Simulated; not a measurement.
# C2H2F radical: single points with varied inputs, part 2 of 2

Gaussian basis; the settings change from run to run.

### 7 r2SCAN/cc-pVTZ-DK

Options: restricted open-shell orbitals.

Contents of in.yaml:

```yaml
crystal:
  periodic: [false, false, false]
  atoms:
    - {symbol: C, position_ang: [0.488210, -0.200364, 0.008381]}
    - {symbol: C, position_ang: [-0.592731, 0.393665, 0.447086]}
    - {symbol: F, position_ang: [-1.725569, 0.629518, -0.148942]}
    - {symbol: H, position_ang: [0.534708, -0.590355, -1.005434]}
    - {symbol: H, position_ang: [1.345181, -0.306164, 0.657508]}
basis:
  gaussian: {orbitals: cc-pVTZ-DK}
magnetization: {spin_polarized: false, initial_magnetization: 1}
hamiltonian: {xc: {name: r2SCAN}}
output: {forces: true}
```

Command:

```
dft run in.yaml --threads 2 --pin off --events-out ev --progress --plain --max-ram 32768MiB --backend cpu
```

The log of the run:

```text
Functional definition: r2SCAN
  name "r2SCAN"
  cite "Furness, Kaplan, Ning, Perdew & Sun, J. Phys. Chem. Lett. 11, 8208 (2020) doi:10.1021/acs.jpclett.0c02405"
  cite "Furness, Kaplan, Ning, Perdew & Sun, J. Phys. Chem. Lett. 11, 9248 (2020) doi:10.1021/acs.jpclett.0c03077"
  parent r2scan
  parameter k0 = 0.174
  parameter k1 = 0.065
  parameter a1 = 4.9479
  exchange = r2scan_x(k0 = k0, k1 = k1, a1 = a1)
  correlation = r2scan_c
596 factors; their error is unknown
mean field evaluation 1: about -4817.0496 eV, gradient 5.0e1 eV
mean field evaluation 2: about -4808.0554 eV, gradient 7.0e1 eV
mean field evaluation 4: about -4822.8352 eV, gradient 3.3e0 eV
mean field evaluation 8: about -4822.8629 eV, gradient 5.0e-2 eV
mean field evaluation 16: about -4822.8431 eV, gradient 3.0e-5 eV
mean field -4822.84310119 eV, -177.2362149284 hartree, gradient 7.4e-6 eV, S^2 0.750000; 1 other end points of the search recorded, 0 dependent functions left out
the calculation of the forces begins
reference -4822.84310882 eV, -177.2362152086 hartree; 12, 11 occupied and 106, 107 virtual orbitals, 596 factors
Total energy: -4822.84310882 eV, -177.2362152086 hartree
Relativity: scalar
Atom 0 at     0.488210    -0.200364     0.008381 Å, force     0.128823    -0.071159    -0.053131 eV/Å
Atom 1 at    -0.592731     0.393665     0.447086 Å, force     0.219182    -0.003775     0.229435 eV/Å
Atom 2 at    -1.725569     0.629518    -0.148942 Å, force    -0.304346     0.056605    -0.178494 eV/Å
Atom 3 at     0.534708    -0.590355    -1.005434 Å, force    -0.006714     0.012733     0.027336 eV/Å
Atom 4 at     1.345181    -0.306164     0.657508 Å, force    -0.036944     0.005596    -0.025146 eV/Å
Dipole moment:     0.153903    -0.079504    -0.048604 e Å
```

It took 4.1 s on 2 threads, shared host.

Largest force 0.357 eV/Å, dipole 0.86 D.

### 8 B3LYP/pcseg-2

Options: D3(BJ) with three-body dispersion.

in.yaml, as its differences from that of step 7:

```diff
@@ -9,5 +9,5 @@
 basis:
-  gaussian: {orbitals: cc-pVTZ-DK}
-magnetization: {spin_polarized: false, initial_magnetization: 1}
-hamiltonian: {xc: {name: r2SCAN}}
+  gaussian: {orbitals: pcseg-2}
+magnetization: {spin_polarized: true, initial_magnetization: 1}
+hamiltonian: {xc: {name: B3LYP}, dispersion: d3bjatm}
 output: {forces: true}
```

Same command.

The log of the run:

```text
Functional definition: B3LYP
  name "B3LYP"
  cite "Stephens, Devlin, Chabalowski & Frisch, J. Phys. Chem. 98, 11623 (1994) doi:10.1021/j100096a001"
  cite "Becke, Phys. Rev. A 38, 3098 (1988) doi:10.1103/PhysRevA.38.3098"
  cite "Lee, Yang & Parr, Phys. Rev. B 37, 785 (1988) doi:10.1103/PhysRevB.37.785"
  cite "Vosko, Wilk & Nusair, Can. J. Phys. 58, 1200 (1980) doi:10.1139/p80-159"
  parameter a0 = 0.2
  parameter ax = 0.72
  parameter ac = 0.81
  exchange = (1 - a0 - ax)*slater_x + ax*b88_x + a0*exact_x
  correlation = (1 - ac)*vwn_rpa_c + ac*lyp_c
579 factors; their error is unknown
mean field evaluation 1: about -4816.4802 eV, gradient 3.6e1 eV
mean field evaluation 2: about -4811.8688 eV, gradient 4.4e1 eV
mean field evaluation 4: about -4822.3199 eV, gradient 2.5e0 eV
mean field evaluation 8: about -4822.3366 eV, gradient 2.3e-1 eV
mean field evaluation 16: about -4822.3370 eV, gradient 2.0e-5 eV
mean field -4822.33703360 eV, -177.2176172872 hartree, gradient 2.0e-5 eV, S^2 0.759264; 0 other end points of the search recorded, 0 dependent functions left out
the calculation of the forces begins
reference -4822.33723794 eV, -177.2176247966 hartree; 12, 11 occupied and 106, 107 virtual orbitals, 579 factors
Total energy: -4822.42743263 eV, -177.2209393905 hartree
Atom 0 at     0.488210    -0.200364     0.008381 Å, force     0.082883    -0.027313     0.016308 eV/Å
Atom 1 at    -0.592731     0.393665     0.447086 Å, force     0.331886    -0.065338     0.184714 eV/Å
Atom 2 at    -1.725569     0.629518    -0.148942 Å, force    -0.379291     0.083110    -0.188164 eV/Å
Atom 3 at     0.534708    -0.590355    -1.005434 Å, force     0.012534     0.015103     0.054870 eV/Å
Atom 4 at     1.345181    -0.306164     0.657508 Å, force    -0.048013    -0.005562    -0.067728 eV/Å
Dipole moment:     0.182541    -0.090836    -0.048198 e Å
```

Run time: 2.6 s. Hardware: 2 threads, shared host.

Largest force 0.431 eV/Å, dipole 1.01 D, ⟨S²⟩ 0.759.

### 9 LC-wPBE/cc-pVTZ

This run has coordinates scaled by 1.12, a grid of angular degree 23, the search for lower states set to off.

Contents of in.yaml:

```yaml
crystal:
  periodic: [false, false, false]
  atoms:
    - {symbol: C, position_ang: [0.546795, -0.224408, 0.009387]}
    - {symbol: C, position_ang: [-0.663859, 0.440905, 0.500736]}
    - {symbol: F, position_ang: [-1.932637, 0.705061, -0.166815]}
    - {symbol: H, position_ang: [0.598873, -0.661198, -1.126086]}
    - {symbol: H, position_ang: [1.506603, -0.342904, 0.736409]}
basis:
  gaussian: {orbitals: cc-pVTZ, final_grid: {core_spheres: 8, valence_spheres: 7, degree: 23}}
magnetization: {spin_polarized: true, initial_magnetization: 1}
hamiltonian: {xc: {name: LC-wPBE}}
scf: {lower_state_search: off}
output: {forces: true}
```

Same command.

The log of the run:

```text
Functional definition: LC-wPBE
  name "LC-wPBE"
  cite "Vydrov & Scuseria, J. Chem. Phys. 125, 234109 (2006) doi:10.1063/1.2409292"
  cite "Heyd & Scuseria, J. Chem. Phys. 120, 7274 (2004) doi:10.1063/1.1668634"
  cite "Ernzerhof & Perdew, J. Chem. Phys. 109, 3313 (1998) doi:10.1063/1.476928"
  cite "Perdew, Burke & Ernzerhof, Phys. Rev. Lett. 77, 3865 (1996) doi:10.1103/PhysRevLett.77.3865"
  parent pbe
  parameter omega = 0.4/bohr
  exchange = pbe_x_sr(omega) + exact_x_lr(omega)
  correlation = pbe_c
these checks for a lower state are left out or cut short: stability, starts, cluster_reference, orbital_swaps, neighbouring_geometries, increment
594 factors; their error is unknown
180 factors; integrals over basis functions are off by at most 2.2e-5 eV
mean field evaluation 1: about -4815.3345 eV, gradient 2.1e1 eV
mean field evaluation 2: about -4815.5634 eV, gradient 2.2e1 eV
mean field evaluation 4: about -4817.3032 eV, gradient 1.5e0 eV
mean field evaluation 8: about -4817.3508 eV, gradient 2.9e-1 eV
mean field evaluation 16: about -4817.3534 eV, gradient 3.3e-3 eV
mean field -4817.35344260 eV, -177.0344736960 hartree, gradient 7.0e-6 eV, S^2 0.846691; 0 other end points of the search recorded, 0 dependent functions left out
the calculation of the forces begins
reference -4817.35344260 eV, -177.0344736962 hartree; 12, 11 occupied and 106, 107 virtual orbitals, 594 factors
Total energy: -4817.35344260 eV, -177.0344736962 hartree
Atom 0 at     0.546795    -0.224408     0.009387 Å, force    -2.790220     1.395618     0.756590 eV/Å
Atom 1 at    -0.663859     0.440905     0.500736 Å, force     1.720906    -2.119375    -3.902976 eV/Å
Atom 2 at    -1.932637     0.705061    -0.166815 Å, force     4.199999    -0.989719     1.895057 eV/Å
Atom 3 at     0.598873    -0.661198    -1.126086 Å, force    -0.276769     1.274169     3.175617 eV/Å
Atom 4 at     1.506603    -0.342904     0.736409 Å, force    -2.853916     0.439307    -1.924287 eV/Å
Dipole moment:     0.342543    -0.142056    -0.012908 e Å
Checks for a lower state left out: stability, starts, cluster_reference, orbital_swaps, neighbouring_geometries, increment
```

Wall time 1.5 s (2 threads, shared host).

Largest force 4.763 eV/Å, dipole 1.78 D, ⟨S²⟩ 0.847.

### 10 CAM-B3LYP/STO-3G

This run has density fitting with def2-universal-jkfit, the search for lower states set to full.

Contents of in.yaml:

```yaml
crystal:
  periodic: [false, false, false]
  atoms:
    - {symbol: C, position_ang: [0.488210, -0.200364, 0.008381]}
    - {symbol: C, position_ang: [-0.592731, 0.393665, 0.447086]}
    - {symbol: F, position_ang: [-1.725569, 0.629518, -0.148942]}
    - {symbol: H, position_ang: [0.534708, -0.590355, -1.005434]}
    - {symbol: H, position_ang: [1.345181, -0.306164, 0.657508]}
basis:
  gaussian: {orbitals: STO-3G, fitting: {mean_field: def2-universal-jkfit}}
magnetization: {spin_polarized: true, initial_magnetization: 1}
hamiltonian: {xc: {name: CAM-B3LYP}}
scf: {lower_state_search: full}
output: {forces: true}
```

Launched as before.

The log of the run:

```text
Functional definition: CAM-B3LYP
  name "CAM-B3LYP"
  cite "Yanai, Tew & Handy, Chem. Phys. Lett. 393, 51 (2004) doi:10.1016/j.cplett.2004.06.011"
  cite "Iikura, Tsuneda, Yanai & Hirao, J. Chem. Phys. 115, 3540 (2001) doi:10.1063/1.1383587"
  cite "Becke, Phys. Rev. A 38, 3098 (1988) doi:10.1103/PhysRevA.38.3098"
  cite "Lee, Yang & Parr, Phys. Rev. B 37, 785 (1988) doi:10.1103/PhysRevB.37.785"
  cite "Vosko, Wilk & Nusair, Can. J. Phys. 58, 1200 (1980) doi:10.1139/p80-159"
  parameter alpha = 0.19
  parameter beta = 0.46
  parameter omega = 0.33/bohr
  parameter ac = 0.81
  # Exact exchange under (alpha + beta erf(omega r))/r, Becke's under what is left of 1/r.
  exchange = (1 - alpha - beta)*b88_x + beta*b88_x_sr(omega) + alpha*exact_x + beta*exact_x_lr(omega)
  correlation = (1 - ac)*vwn5_c + ac*lyp_c
263 factors; integrals over basis functions are off by at most 5.8e-3 eV
263 factors; integrals over basis functions are off by at most 3.2e-7 eV
mean field evaluation 1: about -4751.7647 eV, gradient 8.7e0 eV
mean field evaluation 2: about -4751.7643 eV, gradient 8.7e0 eV
mean field evaluation 4: about -4752.3424 eV, gradient 1.3e0 eV
mean field evaluation 8: about -4752.3681 eV, gradient 5.9e-2 eV
mean field evaluation 16: about -4701.4425 eV, gradient 8.5e1 eV
mean field evaluation 32: about -4752.3683 eV, gradient 1.3e-4 eV
mean field evaluation 64: about -4752.3683 eV, gradient 3.0e-3 eV
mean field -4752.36829454 eV, -174.6463135533 hartree, gradient 6.6e-5 eV, S^2 0.762474; 3 other end points of the search recorded, 0 dependent functions left out
the calculation of the forces begins
reference -4752.36835232 eV, -174.6463156768 hartree; 12, 11 occupied and 5, 6 virtual orbitals, 263 factors
Total energy: -4752.36835232 eV, -174.6463156768 hartree
Atom 0 at     0.488210    -0.200364     0.008381 Å, force     0.738122    -0.455486    -0.435492 eV/Å
Atom 1 at    -0.592731     0.393665     0.447086 Å, force     0.635144     0.330333     1.596908 eV/Å
Atom 2 at    -1.725569     0.629518    -0.148942 Å, force    -2.033904     0.443766    -1.014550 eV/Å
Atom 3 at     0.534708    -0.590355    -1.005434 Å, force     0.254644    -0.196978    -0.259163 eV/Å
Atom 4 at     1.345181    -0.306164     0.657508 Å, force     0.405995    -0.121634     0.112297 eV/Å
Dipole moment:    -0.033162    -0.006554    -0.054182 e Å
```

It took 1.4 s on 2 threads, shared host.

Largest force 2.316 eV/Å, dipole 0.31 D, ⟨S²⟩ 0.762.

### 11 The runs in one table

| level | charge | multiplicity | geometry | functions | energy (eV) | time |
| --- | --- | --- | --- | --- | --- | --- |
| CAM-B3LYP/x2c-TZVPPall | 0 | 4 | relaxed | 121 | -4819.174 | 2.3 s |
| PBE0-DH/6-31G | -1 | 1 | relaxed | 31 | -4811.994 | 0.6 s |
| LC-wPBE/aug-cc-pVDZ | 0 | 2 | relaxed | 87 | -4817.736 | 2.6 s |
| PBE0-DH/6-31++G** | 0 | 2 | relaxed, point charge | 69 | -4814.690 | 11 s |
| RPBE/cc-pVDZ | 0 | 2 | relaxed | 52 | -4823.296 | 0.97 s |
| r2SCAN/cc-pVTZ-DK | 0 | 2 | relaxed | 118 | -4822.843 | 4.1 s |
| B3LYP/pcseg-2 | 0 | 2 | relaxed | 118 | -4822.427 | 2.6 s |
| LC-wPBE/cc-pVTZ | 0 | 2 | scaled | 118 | -4817.353 | 1.5 s |
| CAM-B3LYP/STO-3G | 0 | 2 | relaxed | 17 | -4752.368 | 1.4 s |

### 12 Results

What follows sums up all 2 parts.

| quantity | value |
| --- | --- |
| runs | 9 |
| quickest | PBE0-DH/6-31G, 0.6 s |
| slowest | PBE0-DH/6-31++G**, 11 s |
| spread of total energies, same state and geometry | 70.9 eV |
| dipole, same state and geometry | 0.31 to 1.01 D |

PBE0-DH/6-31++G** took 18 times as long as PBE0-DH/6-31G. The jobs differ in tasks and options as well as level. The totals spread over 71 eV; they can't be compared across methods or bases. At the PBE0-D4/def2-TZVP geometry and in the same state, runs without warnings or point charges leave forces up to 2.32 eV/Å (CAM-B3LYP/STO-3G), against 4.8 eV/Å where the atoms were moved. At that geometry and state the dipole changes by 228 % between the lowest and highest value.
